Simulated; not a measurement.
**1T (CdI2-type) HfS2**

Computed with r²SCAN-D4 (PAW).

Numerical settings: plane-wave cutoff 560 eV, 12×12×6 k mesh (along the axes of the cell as run), Fermi–Dirac smearing 0.01 eV, scalar-relativistic PAW data made under PBE.

Cell (relaxed at this level):

```cif
data_HfS2
_chemical_formula_sum 'Hf1 S2'
_space_group_name_H-M_alt 'P 1'
_space_group_IT_number 1
_cell_length_a 3.63706
_cell_length_b 3.63706
_cell_length_c 5.96318
_cell_angle_alpha 90.000
_cell_angle_beta 90.000
_cell_angle_gamma 120.000
loop_
_space_group_symop_operation_xyz
  'x, y, z'
loop_
_atom_site_label
_atom_site_type_symbol
_atom_site_fract_x
_atom_site_fract_y
_atom_site_fract_z
_atom_site_occupancy
Hf1 Hf 0.00000 0.00000 0.00000 1
S1 S 0.33333 0.66667 0.24054 1
S2 S 0.66667 0.33333 0.75946 1
```

```yaml
bulk_modulus: 23.5 GPa
band_gap: 1.43 eV
smallest_direct_gap_on_the_k_points_sampled: 2.24 eV
direct gap at Γ: 2.33 eV
```

Measured, for comparison: band gap 1.8 eV (temperature not stated, no zero-point or thermal correction, fundamental, indirect, our sources range from 1.80 to 1.96; as tabulated in Rybak et al. (2022), arXiv:2210.12074).

Note: the bulk modulus comes from volumes at which shape and atoms were relaxed.

Spin–orbit coupling is not included.

Static lattice: no zero-point or thermal effects.
